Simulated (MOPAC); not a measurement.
**C6H12 (trans-3-Methyl-2-pentene): MNDO**

Aim: the adiabatic ionisation energy of C6H12 (trans-3-Methyl-2-pentene) at MNDO, from 2 runs. 

Program for the calculation: MOPAC 23.2.5.

5 further runs of the same task are left out: 5 set aside as unsound or not needed.

**Measured values to compare with.**

CRC Handbook of Chemistry and Physics quotes, for the gas at 298.15 K: heat of formation -15.1 kcal/mol.

How close the calculation comes is told below.

### Step 1. Starting point

C6H12: 18 atoms, total charge 0, spin state singlet. As SMILES, `C/C=C(\C)CC`. All atoms were displaced at random from a relaxed shape. The run starts from this shape.

Some bond lengths: C1–C2 1.471 Å, C2–C3 1.343 Å, C3–C4 1.492 Å, C3–C5 1.518 Å, C5–C6 1.535 Å, C1–H7 1.090 Å, C1–H8 1.093 Å, C1–H9 1.100 Å, C2–H10 1.093 Å, C4–H11 1.098 Å, C4–H12 1.099 Å, C4–H13 1.086 Å, C5–H14 1.110 Å, C5–H15 1.115 Å, C6–H16 1.093 Å, C6–H17 1.067 Å. Some angles: C1–C2–C3 123.6°, C2–C3–C4 122.2°, C2–C3–C5 121.4°, C4–C3–C5 116.4°, C3–C5–C6 111.9°, C1–C2–H10 118.2°, C3–C2–H10 118.2°, C2–C1–H7 109.8°, C2–C1–H8 111.9°, C2–C1–H9 110.8°.

### Step 2. A geometry optimisation at MNDO

Input file calc.mop:

```
MNDO CYCLES=300 GNORM=0.01 DISP GRADIENTS CHARGE=0 EF PRECISE THREADS=1 AUX(PRECISION=6)
job C6H12

C      2.177329 +1     0.324052 +1     1.188355 +1
C      1.003544 +1     0.826393 +1     0.458260 +1
C      0.182963 +1     0.042875 +1    -0.261257 +1
C      0.396655 +1    -1.428359 +1    -0.386686 +1
C     -1.045966 +1     0.607620 +1    -0.950630 +1
C     -2.339906 +1     0.226562 +1    -0.217181 +1
H      2.967071 +1     0.063389 +1     0.483789 +1
H      1.940406 +1    -0.563234 +1     1.781518 +1
H      2.583685 +1     1.098080 +1     1.856350 +1
H      0.788730 +1     1.896748 +1     0.501041 +1
H     -0.362992 +1    -1.888582 +1    -1.032809 +1
H      0.348033 +1    -1.899112 +1     0.604971 +1
H      1.365355 +1    -1.644691 +1    -0.827619 +1
H     -1.081693 +1     0.203078 +1    -1.983708 +1
H     -0.986276 +1     1.719637 +1    -1.001912 +1
H     -3.202186 +1     0.628434 +1    -0.754835 +1
H     -2.298039 +1     0.613896 +1     0.776484 +1
H     -2.445798 +1    -0.861219 +1    -0.191362 +1
```

Started as:

```sh
$ mopac calc.mop
```

calc.out:

```text
MOPAC v23.2.5
MNDO CALCULATION RESULTS
[...]
 *  GNORM      - EXIT WHEN GRADIENT NORM DROPS BELOW 0.010
[...]
           Empirical Formula: C6 H12  =    18 atoms
      MOLECULAR POINT GROUP   :   C1
[...]
 CYCLE:     1 TIME:   0.004 TIME LEFT:  2.00D  GRAD.:    82.564 HEAT: -9.476162
[...]
 CYCLE:   117 TIME:   0.004 TIME LEFT:  2.00D  GRAD.:     0.007 HEAT: -15.00815
[...]
     SCF FIELD WAS ACHIEVED
[...]
                              SUM =        -15.00815 KCAL/MOL = FINAL HEAT OF FORMATION
          TOTAL ENERGY            =       -938.10499 EV
          ELECTRONIC ENERGY       =      -4089.30607 EV
          CORE-CORE REPULSION     =       3151.20108 EV
          COSMO AREA              =        148.26 SQUARE ANGSTROMS
          COSMO VOLUME            =        140.86 CUBIC ANGSTROMS
          GRADIENT NORM           =          0.00657          =       0.00155 PER ATOM
          IONIZATION POTENTIAL    =          9.635521 EV
          HOMO LUMO ENERGIES (EV) =         -9.636  0.787
          NO. OF FILLED LEVELS    =         18
          MOLECULAR WEIGHT        =         84.1608         POINT GROUP:  C1
[...]
              NET ATOMIC CHARGES AND DIPOLE CONTRIBUTIONS
  ATOM NO.   TYPE          CHARGE      No. of ELECS.   s-Pop       p-Pop
    1          C           0.063586        3.9364     1.20785     2.72856
    2          C          -0.085536        4.0855     1.22430     2.86123
    3          C          -0.132500        4.1325     1.22087     2.91163
    4          C           0.077522        3.9225     1.20890     2.71358
    5          C           0.027111        3.9729     1.20904     2.76385
    6          C           0.031039        3.9690     1.22067     2.74829
    7          H          -0.001122        1.0011     1.00112
    8          H          -0.000910        1.0009     1.00091
    9          H          -0.005351        1.0054     1.00535
   10          H           0.045412        0.9546     0.95459
   11          H          -0.005189        1.0052     1.00519
   12          H          -0.004008        1.0040     1.00401
[...]
 DIPOLE           X         Y         Z       TOTAL
 POINT-CHG.     0.056    -0.126     0.062     0.151
 HYBRID        -0.021     0.105    -0.018     0.108
 SUM            0.035    -0.021     0.044     0.060
[...]
 * JOB ENDED NORMALLY *
[...]
```

Run time: 0.24 s. Hardware: 1 thread of Intel Xeon 6975P-C (Granite Rapids), shared host.

Step by step:

```
step  energy from the first frame kept (eV)  largest force (eV/Å)
   0                                 0.0000                1.7267
   5                                -0.1629                0.5517
  10                                -0.1963                0.5636
  15                                -0.2193                0.1276
  20                                -0.2268                0.1032
  25                                -0.2303                0.0821
  30                                -0.2348                0.0638
  35                                -0.2356                0.0178
  40                                -0.2365                0.0379
  45                                -0.2382                0.0207
  50                                -0.2387                0.0112
  55                                -0.2389                0.0097
  60                                -0.2390                0.0088
  65                                -0.2389                0.0835
  70                                -0.2396                0.0051
  75                                -0.2396                0.0101
  80                                -0.2397                0.0123
  85                                -0.2399                0.0030
  90                                -0.2399                0.0009
  95                                -0.2399                0.0012
 100                                -0.2398                0.0226
 105                                -0.2399                0.0062
 110                                -0.2399                0.0030
 115                                -0.2399                0.0002
 116                                -0.2399                0.0002
```

After the run. Some bond lengths: C1–C2 1.497 Å, C2–C3 1.356 Å, C3–C4 1.509 Å, C3–C5 1.519 Å, C5–C6 1.533 Å, C1–H7 1.110 Å, C1–H8 1.111 Å, C1–H9 1.110 Å, C2–H10 1.097 Å, C4–H11 1.109 Å, C4–H12 1.110 Å, C4–H13 1.111 Å, C5–H14 1.115 Å, C5–H15 1.116 Å, C6–H16 1.110 Å, C6–H17 1.109 Å. Some angles: C1–C2–C3 128.3°, C2–C3–C4 122.9°, C2–C3–C5 120.2°, C4–C3–C5 116.9°, C3–C5–C6 114.5°, C1–C2–H10 112.6°, C3–C2–H10 119.1°, C2–C1–H7 111.9°, C2–C1–H8 111.7°, C2–C1–H9 110.7°.

### Step 3. The doublet cation: a structure relaxation at MNDO

Input file run.mop:

```
GNORM=0.05 CYCLES=300 DISP CHARGE=1 MNDO AUX(PRECISION=6) THREADS=1


C      2.185415 1     0.392641 1     1.258133 1
C      0.939086 1     0.754893 1     0.512179 1
C      0.168462 1    -0.039739 1    -0.271874 1
C      0.481172 1    -1.494223 1    -0.523320 1
C     -1.060111 1     0.527502 1    -0.962898 1
C     -2.365570 1     0.364498 1    -0.176093 1
H      2.977657 1     0.012490 1     0.579379 1
H      1.992162 1    -0.385039 1     2.026961 1
H      2.600254 1     1.278061 1     1.783242 1
H      0.655376 1     1.805430 1     0.649251 1
H     -0.303681 1    -2.006054 1    -1.116480 1
H      0.579927 1    -2.057959 1     0.428341 1
H      1.433243 1    -1.602564 1    -1.085434 1
H     -1.180391 1     0.052936 1    -1.964810 1
H     -0.909341 1     1.611698 1    -1.177745 1
H     -3.210898 1     0.806187 1    -0.743271 1
H     -2.319181 1     0.875571 1     0.806657 1
H     -2.608504 1    -0.701324 1     0.007638 1
```

Started as:

```sh
$ mopac run.mop
```

run.out:

```text
MOPAC v23.2.5
MNDO CALCULATION RESULTS
[...]
 *  GNORM      - EXIT WHEN GRADIENT NORM DROPS BELOW 0.050
[...]
           Empirical Formula: C6 H12  =    18 atoms
      MOLECULAR POINT GROUP   :   C1
[...]
 CYCLE:     1 TIME:   0.004 TIME LEFT:  2.00D  GRAD.:   175.000 HEAT:  194.8422
[...]
 CYCLE:   106 TIME:   0.000 TIME LEFT:  2.00D  GRAD.:     0.049 HEAT:  189.1101
[...]
     SCF FIELD WAS ACHIEVED
[...]
                              SUM =        189.11007 KCAL/MOL = FINAL HEAT OF FORMATION
          TOTAL ENERGY            =       -929.25359 EV
          ELECTRONIC ENERGY       =      -4060.65293 EV
          CORE-CORE REPULSION     =       3131.39934 EV
          COSMO AREA              =        148.84 SQUARE ANGSTROMS
          COSMO VOLUME            =        141.30 CUBIC ANGSTROMS
          GRADIENT NORM           =          0.04949          =       0.01166 PER ATOM
          IONIZATION POTENTIAL    =         15.968419 EV
          ALPHA SOMO LUMO (EV)    =        -15.968 -6.965
          BETA  SOMO LUMO (EV)    =        -17.221 -7.923
          NO. OF ALPHA ELECTRONS  =         18
          NO. OF BETA  ELECTRONS  =         17
          MOLECULAR WEIGHT        =         84.1608         POINT GROUP:  C1
[...]
              NET ATOMIC CHARGES AND DIPOLE CONTRIBUTIONS
  ATOM NO.   TYPE          CHARGE      No. of ELECS.   s-Pop       p-Pop
    1          C          -0.019706        4.0197     1.21757     2.80214
    2          C           0.140905        3.8591     1.28058     2.57851
    3          C           0.163193        3.8368     1.28185     2.55495
    4          C          -0.015734        4.0157     1.22029     2.79545
    5          C          -0.060991        4.0610     1.22312     2.83787
    6          C           0.032071        3.9679     1.22400     2.74393
    7          H           0.053963        0.9460     0.94604
    8          H           0.084850        0.9152     0.91515
    9          H           0.074672        0.9253     0.92533
   10          H           0.114930        0.8851     0.88507
   11          H           0.070437        0.9296     0.92956
   12          H           0.057789        0.9422     0.94221
[...]
 DIPOLE           X         Y         Z       TOTAL
 POINT-CHG.     1.750     0.137     0.765     1.915
 HYBRID         0.077     0.170     0.004     0.187
 SUM            1.827     0.306     0.769     2.006
[...]
                    (S**2)  =    0.755003
[...]
 * JOB ENDED NORMALLY *
[...]
```

Run time: 0.28 s. Hardware: 1 thread of Intel Xeon 6975P-C (Granite Rapids), shared host.

Step by step:

| step | energy from the first frame kept (eV) | largest force (eV/Å) |
| --- | --- | --- |
| 0 | 0.0000 | 5.4169 |
| 5 | -0.2299 | 0.2438 |
| 10 | -0.2333 | 0.0733 |
| 15 | -0.2337 | 0.1049 |
| 20 | -0.2341 | 0.0106 |
| 25 | -0.2343 | 0.0194 |
| 30 | -0.2350 | 0.0497 |
| 35 | -0.2365 | 0.0379 |
| 40 | -0.2402 | 0.0714 |
| 45 | -0.2432 | 0.0401 |
| 50 | -0.2443 | 0.0763 |
| 55 | -0.2451 | 0.0480 |
| 60 | -0.2461 | 0.0372 |
| 65 | -0.2474 | 0.0311 |
| 70 | -0.2480 | 0.0108 |
| 75 | -0.2481 | 0.0114 |
| 80 | -0.2483 | 0.0152 |
| 85 | -0.2483 | 0.0115 |
| 90 | -0.2485 | 0.0088 |
| 95 | -0.2486 | 0.0057 |
| 100 | -0.2486 | 0.0015 |
| 105 | -0.2486 | 0.0008 |

After the run. Some bond lengths: C1–C2 1.487 Å, C2–C3 1.440 Å, C3–C4 1.501 Å, C3–C5 1.510 Å, C5–C6 1.544 Å, C1–H7 1.108 Å, C1–H8 1.116 Å, C1–H9 1.111 Å, C2–H10 1.099 Å, C4–H11 1.109 Å, C4–H12 1.110 Å, C4–H13 1.115 Å, C5–H14 1.115 Å, C5–H15 1.115 Å, C6–H16 1.108 Å, C6–H17 1.108 Å. Some angles: C1–C2–C3 127.7°, C2–C3–C4 121.8°, C2–C3–C5 119.0°, C4–C3–C5 119.2°, C3–C5–C6 114.1°, C1–C2–H10 115.0°, C3–C2–H10 117.4°, C2–C1–H7 113.7°, C2–C1–H8 108.9°, C2–C1–H9 110.2°.

### Step 4. Results

At MNDO:

```
                                                               quantity           value
                                   run 1, MNDO: total energy at the end    -34.47472 Eh
                                             run 1, MNDO: dipole moment          0.06 D
                                               run 1, MNDO: HOMO energy        -9.64 eV
                                               run 1, MNDO: LUMO energy         0.79 eV
                                             run 1, MNDO: HOMO–LUMO gap        10.42 eV
                                         run 1, MNDO: heat of formation  -15.0 kcal/mol
                                doublet cation: total energy at the end    -34.14944 Eh
                             doublet cation: HOMO energy (over α and β)       -15.97 eV
                             doublet cation: LUMO energy (over α and β)        -7.92 eV
                                      doublet cation: heat of formation  189.1 kcal/mol
                                                   doublet cation: ⟨S²⟩           0.755
adiabatic ionisation energy (to the doublet cation, no zero-point term)        8.851 eV
```

In words: The adiabatic ionisation energy (to the doublet cation, no zero-point term) is 8.85 eV (854 kJ/mol). The optimisation (run 1, MNDO) took 116 steps and changed the energy by -0.240 eV. The measured heat of formation at 298 K is -15.1 kcal/mol (CRC Handbook of Chemistry and Physics); the method is off by +0.1 kcal/mol. The optimisation (doublet cation) took 105 steps and changed the energy by -0.249 eV.
